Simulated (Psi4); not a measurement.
**HF/3-21G run of C3H6 (propene)**

Aim: the vertical ionisation energy of C3H6 (propene) at HF/3-21G, from 2 runs. 

Program for the calculation: Psi4 1.11.

2 further runs of the same task are left out: 2 set aside as unsound or not needed.

**Experimental background.**

From NIST CCCBDB, for the gas: dipole moment 0.36 D.

The results are compared with them further down.

**1. The structure to begin with**

The species is C3H6 (9 atoms), meant as a singlet with charge 0. As SMILES, `C=CC`. The coordinates come from a PBE0-D4/def2-TZVP relaxation.

Bond lengths: C1–C2 1.325 Å, C2–C3 1.490 Å, C1–H4 1.086 Å, C1–H5 1.084 Å, C2–H6 1.088 Å, C3–H7 1.095 Å, C3–H8 1.095 Å, C3–H9 1.092 Å. Some angles: C1–C2–C3 125.1°, C1–C2–H6 118.7°, C3–C2–H6 116.2°, C2–C1–H4 121.4°, C2–C1–H5 121.6°, C2–C3–H7 111.0°, C2–C3–H8 111.0°, C2–C3–H9 111.5°, H4–C1–H5 117.0°, H7–C3–H8 106.6°.

**2. A single-point energy at HF/3-21G**

c3h6.dat reads:

```
memory 1.6 GB

molecule m {
  C     -1.129400     0.554100    -0.580200
  C      0.157600     0.266300    -0.447400
  C      0.744900    -0.543600     0.656400
  H     -1.864800     0.202700     0.137400
  H     -1.495500     1.149800    -1.408200
  H      0.857000     0.641500    -1.192300
  H      1.261600    -1.425300     0.264300
  H      1.490400     0.033400     1.212800
  H     -0.021900    -0.879100     1.357300
  units angstrom
  symmetry c1
  no_reorient
  no_com
}

set {
  basis 3-21G
  puream true
  e_convergence 1e-09
  d_convergence 1e-08
  scf_type pk
}

E, wfn = energy("hf", return_wfn=True)
oeprop(wfn, "LOWDIN_CHARGES", "QUADRUPOLE", "MULLIKEN_CHARGES")
```

On the command line:

```bash
psi4 c3h6.dat c3h6.out -n 1
```

c3h6.out:

```text
[...]
  Running in c1 symmetry.
[...]
  Nuclear repulsion =   70.998120861376321
[...]
  Multiplicity = 1
[...]
  Nalpha       = 12
  Nbeta        = 12
[...]
    Number of basis functions: 39
[...]
   @RHF iter   1:  -116.37185555729701   -7.31051e-01   7.13674e-03 ADIIS/DIIS
[...]
   @RHF iter  11:  -116.42327356996857   -8.38440e-13   2.53151e-09 DIIS
[...]
    Orbital Energies [Eh]
    ---------------------
    Doubly Occupied:
       1A    -11.175330     2A    -11.161968     3A    -11.159179
       4A     -1.066686     5A     -0.933658     6A     -0.752839
       7A     -0.641615     8A     -0.583795     9A     -0.566071
      10A     -0.520023    11A     -0.484602    12A     -0.358230
[...]
  @RHF Final Energy:  -116.42327356996857
   => Energetics <=
    Nuclear Repulsion Energy =             70.9981208613763215
    One-Electron Energy =                -296.0347935155613186
    Two-Electron Energy =                 108.6133990842164252
    Total Energy =                       -116.4232735699685719
[...]
 Multipole Moments:
 ------------------------------------------------------------------------------------
     Multipole            Electronic (a.u.)      Nuclear  (a.u.)        Total (a.u.)
 ------------------------------------------------------------------------------------
 L = 1.  Multiply by 2.5417464519 to convert [e a0] to [Debye]
 Dipole X            :          2.2562751           -2.1440833            0.1121918
 Dipole Y            :         -2.6598761            2.6150030           -0.0448731
 Dipole Z            :          3.5491888           -3.5071427            0.0420461
 Magnitude           :                                                    0.1279393
 L = 2.  Multiply by 1.3450342976 to convert [e a0^2] to [Debye ang]
 Quadrupole XX       :        -90.5487671           76.3972305          -14.1515366
 Quadrupole XY       :         32.6925596          -32.8875001           -0.1949405
[...]
  Mulliken Charges: (a.u.)
   Center  Symbol    Alpha    Beta     Spin     Total
       1     C     3.20928  3.20928  0.00000 -0.41857
       2     C     3.11142  3.11142  0.00000 -0.22283
       3     C     3.31260  3.31260  0.00000 -0.62520
       4     H     0.39909  0.39909  0.00000  0.20182
       5     H     0.39584  0.39584  0.00000  0.20831
       6     H     0.39087  0.39087  0.00000  0.21826
       7     H     0.39311  0.39311  0.00000  0.21378
       8     H     0.39313  0.39313  0.00000  0.21374
       9     H     0.39466  0.39466  0.00000  0.21069
   Total alpha = 12.00000, Total beta = 12.00000, Total charge = -0.00000
[...]
```

Run time: 1.8 s. Hardware: 1 thread of Intel Xeon Platinum 8375C at 2.90GHz (Ice Lake), shared host; peak memory 0.18 GiB.

**3. The doublet cation: energy and forces at UHF/3-21G**

job.inp reads:

```
memory 1600 mb

molecule {
  1 2
  C     -1.129400     0.554100    -0.580200
  C      0.157600     0.266300    -0.447400
  C      0.744900    -0.543600     0.656400
  H     -1.864800     0.202700     0.137400
  H     -1.495500     1.149800    -1.408200
  H      0.857000     0.641500    -1.192300
  H      1.261600    -1.425300     0.264300
  H      1.490400     0.033400     1.212800
  H     -0.021900    -0.879100     1.357300
  units angstrom
  symmetry c1
}

set reference uhf
set puream true
set e_convergence 1e-09
set d_convergence 1e-08
set scf_type pk
set maxiter 100

energy_value, wavefunction = gradient('hf/3-21G', return_wfn=True)
oeprop(wavefunction, 'WIBERG_LOWDIN_INDICES', 'LOWDIN_CHARGES', 'QUADRUPOLE')
```

On the command line:

```bash
psi4 -n 1 job.inp job.out
```

job.out, cut to the lines that bear on the results:

```text
[...]
  Running in c1 symmetry.
[...]
  Nuclear repulsion =   70.998120861376321
[...]
  Multiplicity = 2
[...]
  Nalpha       = 12
  Nbeta        = 11
[...]
    Number of basis functions: 39
[...]
   @UHF iter   1:  -116.06294765732838   -4.22144e-01   5.61450e-03 DIIS/ADIIS
[...]
   @UHF iter  15:  -116.10921649446962   -9.09495e-13   5.68129e-09 DIIS
[...]
   @S^2 Observed:                7.542204228E-01
[...]
    Orbital Energies [Eh]
    ---------------------
    Alpha Occupied:
       1A    -11.517169     2A    -11.497829     3A    -11.392861
       4A     -1.403427     5A     -1.209328     6A     -1.047690
       7A     -0.942878     8A     -0.876586     9A     -0.818687
      10A     -0.775664    11A     -0.751519    12A     -0.696152
    Alpha Virtual:
      13A     -0.138686    14A      0.050292    15A      0.070295
      16A      0.117104    17A      0.128723    18A      0.139128
      19A      0.146674    20A      0.248385    21A      0.328946
      22A      0.602561    23A      0.652684    24A      0.656363
      25A      0.763040    26A      0.769508    27A      0.817671
[...]
  @UHF Final Energy:  -116.10921649446962
   => Energetics <=
    Nuclear Repulsion Energy =             70.9981208613763215
    One-Electron Energy =                -289.2574299061785723
    Two-Electron Energy =                 102.1500925503326300
    Total Energy =                       -116.1092164944696208
  UHF NO Occupations:
  HONO-2 :   10  A 1.9996052
  HONO-1 :   11  A 1.9991228
[...]
  -Total Gradient:
     Atom            X                  Y                   Z
    ------   -----------------  -----------------  -----------------
       1        0.097969391254    -0.020232834017     0.007522097175
       2       -0.105877797946     0.020665298000    -0.006305265727
       3        0.014365082653     0.002792200315    -0.007842140279
       4       -0.004838705661    -0.002990726644     0.005769404038
       5       -0.001813578218     0.003987141546    -0.005688429883
       6        0.004999636017     0.002634568259    -0.005242714483
       7        0.000042085278    -0.005122918392     0.002374628169
       8        0.000851427403    -0.000155832140     0.005608270119
       9       -0.005697540780    -0.001576896927     0.003804150871
[...]
 Multipole Moments:
 ------------------------------------------------------------------------------------
[...]
```

Wall time 2.7 s (1 thread of Intel Xeon Platinum 8375C at 2.90GHz (Ice Lake), shared host); peak memory 0.19 GiB.

**4. Results**

Level: HF/3-21G.

| quantity | value |
| --- | --- |
| singlet C3H6: total energy | -116.42327 Eh |
| singlet C3H6: dipole moment | 0.33 D |
| singlet C3H6: HOMO energy | -9.75 eV |
| singlet C3H6: LUMO energy | 5.22 eV |
| singlet C3H6: HOMO–LUMO gap | 14.97 eV |
| doublet cation: total energy | -116.10922 Eh |
| doublet cation: HOMO energy (highest over α and β) | -18.94 eV |
| doublet cation: LUMO energy (lowest over α and β) | -7.39 eV |
| doublet cation: ⟨S²⟩ | 0.754 |
| doublet cation: largest force on an atom | 5.557 eV/Å |
| vertical ionisation energy (to the doublet cation) | 8.546 eV |

**Reading.** Removing an electron at fixed nuclei costs 8.55 eV (825 kJ/mol). −ε(HOMO) before ionisation, 9.75 eV, is 1.20 eV above this ionisation energy. At HF/3-21G: Experiment gives 0.36 D for the dipole moment (NIST CCCBDB), so the computed value is 0.03 D (10 %) too low.
